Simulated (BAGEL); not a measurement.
**C2H7N (dimethylamine): HF/6-31G(d) (density fitting with qzvpp-jkfit, spherical functions)**

What is the energy change on altering one bond length of C2H7N (dimethylamine) at HF/6-31G* (density fitting with qzvpp-jkfit, spherical functions)? 

The calculation is run with BAGEL 1.2.2.

**The experiment to reproduce.**

From NIST CCCBDB, for the gas: dipole moment 1.03 D.

How close the calculation comes is told below.

### Step 1. The structure to begin with

C2H7N has 10 atoms, charge 0, and is taken as a singlet. As SMILES, `CNC`. The coordinates come from a PBE0-D4/def2-TZVP relaxation.

Bond lengths: C1–N2 1.445 Å, N2–C3 1.445 Å, C1–H4 1.092 Å, C1–H5 1.094 Å, C1–H6 1.104 Å, N2–H7 1.011 Å, C3–H8 1.094 Å, C3–H9 1.092 Å, C3–H10 1.104 Å. Some angles: C1–N2–C3 112.8°, C1–N2–H7 109.8°, C3–N2–H7 109.8°, N2–C1–H4 110.0°, N2–C1–H5 109.4°, N2–C1–H6 114.0°, N2–C3–H8 109.4°, N2–C3–H9 110.0°, N2–C3–H10 114.0°, H4–C1–H5 107.5°.

### Step 2. The energy at HF/6-31G(d) (density fitting with qzvpp-jkfit, spherical functions)

hf.json

```json
{ "bagel" : [

{
  "title" : "molecule",
  "basis" : "6-31gs.json",
  "df_basis" : "qzvpp-jkfit",
  "angstrom" : true,
  "geometry" : [
    { "atom" : "C", "xyz" : [   -0.856700,    0.407300,   -0.748800 ] },
    { "atom" : "N", "xyz" : [   -0.459900,   -0.174400,    0.512500 ] },
    { "atom" : "C", "xyz" : [    0.945800,   -0.503900,    0.558500 ] },
    { "atom" : "H", "xyz" : [   -1.910600,    0.690500,   -0.714000 ] },
    { "atom" : "H", "xyz" : [   -0.740700,   -0.334800,   -1.544500 ] },
    { "atom" : "H", "xyz" : [   -0.268400,    1.295100,   -1.038900 ] },
    { "atom" : "H", "xyz" : [   -0.689100,    0.456900,    1.268600 ] },
    { "atom" : "H", "xyz" : [    1.158300,   -1.294800,   -0.167100 ] },
    { "atom" : "H", "xyz" : [    1.207400,   -0.885700,    1.547500 ] },
    { "atom" : "H", "xyz" : [    1.613700,    0.343700,    0.326200 ] }
  ]
},
{ "title" : "hf" },
{ "title" : "print", "file" : "orbitals.molden", "orbitals" : true }

]}
```

The basis set 6-31G* is read from a file made from the Basis Set Exchange's data (not shown).

Started as:

```console
$ BAGEL_NUM_THREADS=1 BAGEL hf.json > hf.out
```

What it wrote:

```text
* using 1 threads per process

  ===============================================================
  ===============================================================

  *** Geometry ***

  { "atom" : "C", "xyz" : [     -1.618928,      0.769685,     -1.415027 ] },
  { "atom" : "N", "xyz" : [     -0.869085,     -0.329568,      0.968485 ] },
  { "atom" : "C", "xyz" : [      1.787303,     -0.952233,      1.055412 ] },
  { "atom" : "H", "xyz" : [     -3.610511,      1.304856,     -1.349264 ] },
  { "atom" : "H", "xyz" : [     -1.399720,     -0.632680,     -2.918682 ] },
  { "atom" : "H", "xyz" : [     -0.507202,      2.447384,     -1.963236 ] },
  { "atom" : "H", "xyz" : [     -1.302210,      0.863416,      2.397307 ] },
  { "atom" : "H", "xyz" : [      2.188870,     -2.446817,     -0.315773 ] },
  { "atom" : "H", "xyz" : [      2.281655,     -1.673730,      2.924351 ] },
  { "atom" : "H", "xyz" : [      3.049451,      0.649499,      0.616429 ] },

  Number of auxiliary basis functions:      353

  Since a DF basis is specified, we compute 2- and 3-index integrals:
    o Being stored without compression. Storage requirement is 0.009 GB

  Number of basis functions:       56
  Number of electrons      :       26

    * METHOD: MOLECULE                             0.09

  *** RHF ***

  === Nuclear Repulsion ===
    84.5200591769

      * DIIS with orbital gradients will be used.

  === RHF iteration (6-31gs.json) ===
      0       -134.11149135          0.02315637           0.02
      1       -134.21023084          0.01085482           0.02
      2       -134.23614817          0.00236905           0.02
      3       -134.23751347          0.00032553           0.02
      4       -134.23754728          0.00009277           0.02
      5       -134.23755145          0.00002335           0.02
      6       -134.23755191          0.00000667           0.02
      7       -134.23755195          0.00000179           0.02
      8       -134.23755196          0.00000032           0.02
      9       -134.23755196          0.00000013           0.02
     10       -134.23755196          0.00000005           0.02
     11       -134.23755196          0.00000001           0.02
     12       -134.23755196          0.00000000           0.02
    * SCF iteration converged.

    * Permanent dipole moment:
           (   -0.193697,    -0.402660,    -0.013544) a.u.

    * METHOD: HF                                   0.27

    * METHOD: PRINT                                0.01

  ===============================================================
```

Wall time 0.52 s (1 thread of Arm Neoverse V2, shared host).

### Step 3. The distorted shape at the same level

calc.json

```json
{ "bagel" : [

{
  "title" : "molecule",
  "basis" : "6-31gs.json",
  "df_basis" : "qzvpp-jkfit",
  "angstrom" : true,
  "geometry" : [
    { "atom" : "C", "xyz" : [      -1.190667,      -0.016522,      -0.632644 ] },
    { "atom" : "N", "xyz" : [      -0.793867,      -0.598222,       0.628656 ] },
    { "atom" : "C", "xyz" : [       0.611833,      -0.927722,       0.674656 ] },
    { "atom" : "H", "xyz" : [      -2.244567,       0.266678,      -0.597844 ] },
    { "atom" : "H", "xyz" : [      -1.074667,      -0.758622,      -1.428344 ] },
    { "atom" : "H", "xyz" : [      -0.602367,       0.871278,      -0.922744 ] },
    { "atom" : "H", "xyz" : [      -1.023067,       0.033078,       1.384756 ] },
    { "atom" : "H", "xyz" : [       0.824333,      -1.718622,      -0.050944 ] },
    { "atom" : "H", "xyz" : [       0.873433,      -1.309522,       1.663656 ] },
    { "atom" : "H", "xyz" : [       1.613700,       0.343700,       0.326200 ] }
  ]
},

{
  "title" : "hf"
},

{
  "title" : "print",
  "file" : "orbitals.molden",
  "orbitals" : true
}

]}
```

The basis set 6-31G* is read from a file made from the Basis Set Exchange's data (not shown).

Started as:

```console
$ BAGEL_NUM_THREADS=1 BAGEL calc.json > calc.out
```

What it wrote:

```text
* using 1 threads per process

  ===============================================================
  ===============================================================

  *** Geometry ***

  { "atom" : "C", "xyz" : [     -2.250035,     -0.031222,     -1.195524 ] },
  { "atom" : "N", "xyz" : [     -1.500191,     -1.130476,      1.187988 ] },
  { "atom" : "C", "xyz" : [      1.156197,     -1.753141,      1.274915 ] },
  { "atom" : "H", "xyz" : [     -4.241617,      0.503948,     -1.129761 ] },
  { "atom" : "H", "xyz" : [     -2.030826,     -1.433588,     -2.699179 ] },
  { "atom" : "H", "xyz" : [     -1.138309,      1.646477,     -1.743733 ] },
  { "atom" : "H", "xyz" : [     -1.933316,      0.062508,      2.616810 ] },
  { "atom" : "H", "xyz" : [      1.557764,     -3.247725,     -0.096270 ] },
  { "atom" : "H", "xyz" : [      1.650549,     -2.474638,      3.143854 ] },
  { "atom" : "H", "xyz" : [      3.049451,      0.649499,      0.616429 ] },

  Number of auxiliary basis functions:      353

  Since a DF basis is specified, we compute 2- and 3-index integrals:
    o Being stored without compression. Storage requirement is 0.009 GB

  Number of basis functions:       56
  Number of electrons      :       26

    * METHOD: MOLECULE                             0.09

  *** RHF ***

  === Nuclear Repulsion ===
    82.9581447094

      * DIIS with orbital gradients will be used.

  === RHF iteration (6-31gs.json) ===
      0       -134.03290528          0.02279218           0.02
      1       -134.12661636          0.01165440           0.02
      2       -134.15725407          0.00252160           0.02
      3       -134.15897569          0.00038248           0.02
      4       -134.15903231          0.00014262           0.02
      5       -134.15904330          0.00003368           0.02
      6       -134.15904415          0.00000912           0.02
      7       -134.15904419          0.00000306           0.02
      8       -134.15904420          0.00000072           0.02
      9       -134.15904420          0.00000023           0.02
     10       -134.15904420          0.00000008           0.02
     11       -134.15904420          0.00000003           0.02
     12       -134.15904420          0.00000001           0.02
    * SCF iteration converged.

    * Permanent dipole moment:
           (    0.209003,    -0.094898,    -0.073154) a.u.

    * METHOD: HF                                   0.26

    * METHOD: PRINT                                0.01

  ===============================================================
```

Wall time 0.5 s (1 thread of Arm Neoverse V2, shared host).

### Step 4. Outcome

At HF/6-31G* (density fitting with qzvpp-jkfit, spherical functions):

| quantity | value |
| --- | --- |
| first shape: total energy | -134.23755 Eh |
| first shape: dipole moment | 1.14 D |
| first shape: HOMO energy | -9.87 eV |
| first shape: LUMO energy | 6.23 eV |
| first shape: HOMO–LUMO gap | 16.10 eV |
| distorted shape: total energy | -134.15904 Eh |
| distorted shape: dipole moment | 0.61 D |
| distorted shape: HOMO energy | -9.50 eV |
| distorted shape: LUMO energy | 4.66 eV |
| distorted shape: HOMO–LUMO gap | 14.17 eV |
| energy change with the C3–H10 bond stretched from 1.104 to 1.656 Å | 2.136 eV |

What this shows: With the C3–H10 bond stretched from 1.104 to 1.656 Å the energy rises by 2.14 eV (206 kJ/mol). The first shape isn't relaxed at this level, so the change isn't measured from a minimum. Experiment gives 1.03 D for the dipole moment (NIST CCCBDB), so the computed value is 0.11 D (10 %) too high.
